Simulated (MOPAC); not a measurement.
# HCN (hydrogen cyanide) at MNDO

We compute a geometry optimisation of HCN (hydrogen cyanide). 

Program for the calculation: MOPAC 23.2.5.

12 further runs of the same task are left out: 12 set aside as unsound or not needed.

**Experimental background.**

NIST CCCBDB quotes, for the gas: dipole moment 2.98 D.

From Active Thermochemical Tables, for the gas at 298.15 K: heat of formation 30.9 kcal/mol.

The runs below are set against these values where they give the same quantity.

**1. The structure to begin with**

HCN: 3 atoms, total charge 0, spin state singlet. As SMILES, `C#N`. All atoms were displaced at random from a relaxed shape. The run starts from this shape.

Bond lengths: C1–N2 1.148 Å, C1–H3 1.074 Å. Angles: N2–C1–H3 178.7°.

**2. A geometry optimisation at MNDO**

The input, job.mop:

```
EF GNORM=0.05 GRADIENTS DISP MULLIK CYCLES=300 MNDO AUX(PRECISION=6) THREADS=1
job CHN
C#N
C     -0.009461    -0.021200    -0.013264
N      0.254013     1.059443     0.269141
H     -0.240941    -1.040413    -0.259694
```

Command:

```sh
mopac job.mop
```

job.out:

```text
MOPAC v23.2.5
MNDO CALCULATION RESULTS
[...]
 *  GNORM      - EXIT WHEN GRADIENT NORM DROPS BELOW 0.050
[...]
           Empirical Formula: C H N  =     3 atoms
      MOLECULAR POINT GROUP   :   C2v
[...]
 CYCLE:     1 TIME:   0.000 TIME LEFT:  2.00D  GRAD.:    75.960 HEAT:  35.75890
[...]
 CYCLE:     8 TIME:   0.000 TIME LEFT:  2.00D  GRAD.:     0.035 HEAT:  35.30261
[...]
     SCF FIELD WAS ACHIEVED
[...]
                              SUM =         35.30261 KCAL/MOL = FINAL HEAT OF FORMATION
          TOTAL ENERGY            =       -348.01221 EV
          ELECTRONIC ENERGY       =       -613.79838 EV
          CORE-CORE REPULSION     =        265.78617 EV
          COSMO AREA              =         61.26 SQUARE ANGSTROMS
          COSMO VOLUME            =         43.55 CUBIC ANGSTROMS
          GRADIENT NORM           =          0.03454          =       0.01994 PER ATOM
          IONIZATION POTENTIAL    =         13.406047 EV
          HOMO LUMO ENERGIES (EV) =        -13.406  1.853
          NO. OF FILLED LEVELS    =          5
          MOLECULAR WEIGHT        =         27.0256         POINT GROUP:  C*v
[...]
                             CARTESIAN COORDINATES
   1    C       -0.007708174    -0.030816248    -0.010980182
   2    N        0.253525940     1.064745356     0.268442998
   3    H       -0.245176208    -1.026983364    -0.264975870
           Empirical Formula: C H N  =     3 atoms
      MOLECULAR POINT GROUP   :   C*v
[...]
              NET ATOMIC CHARGES AND DIPOLE CONTRIBUTIONS
  ATOM NO.   TYPE          CHARGE      No. of ELECS.   s-Pop       p-Pop
    1          C          -0.089838        4.0898     1.29376     2.79608
    2          N          -0.100202        5.1002     1.82079     3.27941
    3          H           0.190040        0.8100     0.80996
 DIPOLE           X         Y         Z       TOTAL
 POINT-CHG.    -0.342    -1.437    -0.366     1.522
 HYBRID        -0.221    -0.926    -0.236     0.981
 SUM           -0.563    -2.363    -0.603     2.503
[...]
 * JOB ENDED NORMALLY *
[...]
```

It took 0.04 s on 1 thread of AMD EPYC 9R45 (Zen 5), shared host.

Step by step:

```
step  energy from the first frame kept (eV)  largest force (eV/Å)
   0                                 0.0000                2.6186
   1                                -0.0080                1.7429
   2                                -0.0174                0.4351
   3                                -0.0188                0.4479
   4                                -0.0197                0.0316
   5                                -0.0198                0.0147
   6                                -0.0198                0.0027
   7                                -0.0198                0.0011
```

After the run. Bond lengths: C1–N2 1.160 Å, C1–H3 1.055 Å. Angles: N2–C1–H3 180.0°.

**3. Outcome**

At MNDO:

| quantity | value |
| --- | --- |
| total energy at the end | -12.78921 Eh |
| dipole moment | 2.50 D |
| HOMO energy | -13.41 eV |
| LUMO energy | 1.85 eV |
| HOMO–LUMO gap | 15.26 eV |
| heat of formation | 35.3 kcal/mol |

In words: At the final geometry: Bond lengths: C1–N2 1.160 Å, C1–H3 1.055 Å. Angles: N2–C1–H3 180.0°. The optimisation took 7 steps and changed the energy by -0.020 eV. Mulliken charges run from -0.15 on N2 to +0.25 on H3. Experiment gives 2.98 D for the dipole moment (NIST CCCBDB), so the computed value is 0.48 D (16 %) too low. The measured heat of formation at 298 K is 30.9 kcal/mol (Active Thermochemical Tables); the method is off by +4.4 kcal/mol.
